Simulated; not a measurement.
In LDA (plane waves, PAW), Cu$_{3}$Au in the Cu3Au type structure (Pm-3m) relaxes to a = 3.672 Å. Cu has 12 nearest neighbours from 2.60 Å (cuboctahedral); Au has 12 nearest neighbours from 2.60 Å (cuboctahedral). Against the elements it lies at -0.041 eV/atom, with no fitted shifts.

Electronic character: metallic (no gap).

An equation-of-state fit gives a bulk modulus of 191 GPa. The relaxed-ion elastic constants in GPa are C11 = 239, C12 = 167, C44 = 85.1. The elastic constants imply a Debye temperature near 312 K. The highest mode at Γ lies at 233 cm⁻¹.

Measured, for comparison: a (Å) 3.750 [temperature not stated; as given in Niraj K. Nepal, Santosh Adhikari, Jefferson E. Bates et al., Physical review. B. (2019), arXiv:1905.09348] against 3.672; ΔH_f (eV/atom) -0.07 [room temperature; 320 K; as given in Niraj K. Nepal, Santosh Adhikari, Jefferson E. Bates et al., Physical review. B. (2019), arXiv:1905.09348] against -0.04. The calculation is for a static lattice.

Symmetry was held in the LDA relaxation; of distortions, only those at the zone centre were tested. The run is not spin-polarised. As this level gives no gap, shear constants depend on the k-mesh and smearing (Fermi–Dirac, 0.1 eV here). As this level gives no gap, phonon frequencies hold no LO–TO term and depend on the k-mesh and smearing (Fermi–Dirac, 0.1 eV here). The references are the lowest solids computed at this level, not always the standard phases. Scalar-relativistic: spin–orbit coupling is off unless named, which matters more the heavier the elements.

Potentials: the later of the program's two PAW sets.
